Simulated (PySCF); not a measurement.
**CCSDT/STO-3G run of C2H2 (acetylene)**

Aim: the vertical ionisation energy of C2H2 (acetylene) at CCSDT/STO-3G, from 2 runs. Input form: a Python script.

The calculation is run with PySCF 2.14.0.

9 further runs of the same task are left out: 3 that didn't finish, 6 set aside as unsound or not needed.

**Experimental background.**

NIST CCCBDB quotes, for the gas: vertical ionisation energy 11.49 eV.

How close the calculation comes is told below.

### Step 1. The system as given

C2H2: 4 atoms, total charge 0, spin state singlet. SMILES: `C#C`. The shape is that of a PBE0-D4/def2-TZVP optimisation.

Bond lengths: C1–C2 1.197 Å, C1–H3 1.065 Å, C2–H4 1.065 Å. Angles: C1–C2–H4 180.0°, C2–C1–H3 180.0°.

### Step 2. A single-point energy at CCSDT/STO-3G

job.py reads:

```python
# C#C
from pyscf import gto, scf, cc

mol = gto.Mole()
mol.atom = [
    ('C', (0.155500, -0.542100, 0.200400)),
    ('C', (-0.155500, 0.542100, -0.200400)),
    ('H', (0.432200, -1.506500, 0.556900)),
    ('H', (-0.432200, 1.506500, -0.556900)),
]
mol.max_memory = 1860
mol.verbose = 3
mol.spin = 0
mol.basis = 'sto-3g'
mol.build()

myscf = scf.RHF(mol)
myscf.conv_tol = 1e-10
myscf.kernel()
if not myscf.converged:
    myscf = myscf.newton().run(myscf.mo_coeff, myscf.mo_occ)

mycc = cc.CCSDT(myscf, frozen=2)
mycc.kernel()
e_tot = mycc.e_tot
print('E(%s) = %.9f' % ('CCSDT', e_tot))
```

Started as:

```sh
$ OMP_NUM_THREADS=1 python job.py
```

Output:

```text
converged SCF energy = -75.8539485484929
_make_eris_incore_RCCSDT

WARN: A large `blksize` is being used, which may cause large memory consumption
      for storing contraction intermediates. If memory is sufficient, consider using
      `pyscf.cc.rccsdt_highm.RCCSDT` instead.

WARN: A large `blksize_oovv` is being used, which may cause large memory consumption
      for storing contraction intermediates. If memory is sufficient, consider using
      `pyscf.cc.rccsdt_highm.RCCSDT` instead.

WARN: A large `blksize_oooo` is being used, which may cause large memory consumption
      for storing contraction intermediates. If memory is sufficient, consider using
      `pyscf.cc.rccsdt_highm.RCCSDT` instead.

RCCSDT converged
E(RCCSDT) = -76.02238025610681   E_corr = -0.1684317076139409
E_corr(same-spin) = -0.0182681545156073
E_corr(oppo-spin) = -0.150163553098334
E(CCSDT) = -76.022380256
```

Run time: 0.6 s. Hardware: 1 thread of Arm Neoverse V2, shared host; peak memory 0.1 GiB.

### Step 3. The doublet cation at the same level

run.py reads:

```python
from pyscf import gto, scf, cc

mol = gto.Mole()
mol.atom = '''
C      0.155500    -0.542100     0.200400
C     -0.155500     0.542100    -0.200400
H      0.432200    -1.506500     0.556900
H     -0.432200     1.506500    -0.556900
'''
mol.charge = 1
mol.verbose = 3
mol.basis = 'sto-3g'
mol.spin = 1
mol.max_memory = 1860
mol.build()

mf = scf.UHF(mol)
mf.conv_tol = 1e-10
mf.kernel()
if not mf.converged:
    mf = mf.newton().run(mf.mo_coeff, mf.mo_occ)

mycc = cc.CCSDT(mf, frozen=2)
mycc.kernel()
energy = mycc.e_tot
print('Final energy', energy)
```

Started as:

```sh
$ OMP_NUM_THREADS=1 python run.py
```

Output:

```text
converged SCF energy = -75.5273935877772  <S^2> = 0.75277918  2S+1 = 2.0027772
_make_eris_incore_UCCSDT

WARN: A large `blksize_v_aaa` is being used, which may cause large memory consumption
      for storing contraction intermediates. If memory is sufficient, consider using
      `pyscf.cc.uccsdt_highm.UCCSDT` instead.

WARN: A large `blksize_v_aab` is being used, which may cause large memory consumption
      for storing contraction intermediates. If memory is sufficient, consider using
      `pyscf.cc.uccsdt_highm.UCCSDT` instead.

UCCSDT converged
E(UCCSDT) = -75.65373823778199   E_corr = -0.1263446500047694
E_corr(same-spin) = -0.0171555108684094
E_corr(oppo-spin) = -0.10918913913636
Final energy -75.653738237782
```

Run time: 0.74 s. Hardware: 1 thread of Arm Neoverse V2, shared host; peak memory 0.1 GiB.

### Step 4. What came out

Level: CCSDT/STO-3G, 2 core orbitals frozen.

```
                                                                  quantity         value
                                                singlet C2H2: total energy  -76.02238 Eh
                        singlet C2H2: dipole moment (Hartree–Fock density)        0.00 D
                         singlet C2H2: HOMO energy (Hartree–Fock orbitals)      -9.55 eV
                         singlet C2H2: LUMO energy (Hartree–Fock orbitals)      10.84 eV
                       singlet C2H2: HOMO–LUMO gap (Hartree–Fock orbitals)      20.39 eV
                 singlet C2H2: correlation energy (2 core orbitals frozen)    -168.4 mEh
                                               singlet C2H2: T1 diagnostic         0.001
                                              doublet cation: total energy  -75.65374 Eh
doublet cation: HOMO energy (Hartree–Fock orbitals) (highest over α and β)     -20.76 eV
 doublet cation: LUMO energy (Hartree–Fock orbitals) (lowest over α and β)      -8.23 eV
               doublet cation: correlation energy (2 core orbitals frozen)    -126.3 mEh
                         doublet cation: ⟨S²⟩ of the reference determinant         0.753
                                             doublet cation: T1 diagnostic         0.003
                        vertical ionisation energy (to the doublet cation)     10.031 eV
```

In words: Removing an electron at fixed nuclei costs 10.03 eV (968 kJ/mol). The measured vertical value is 11.49 eV (NIST CCCBDB): this level is 1.46 eV (13 %) too low. In a minimal basis such a difference can be off by several eV, whatever the method.
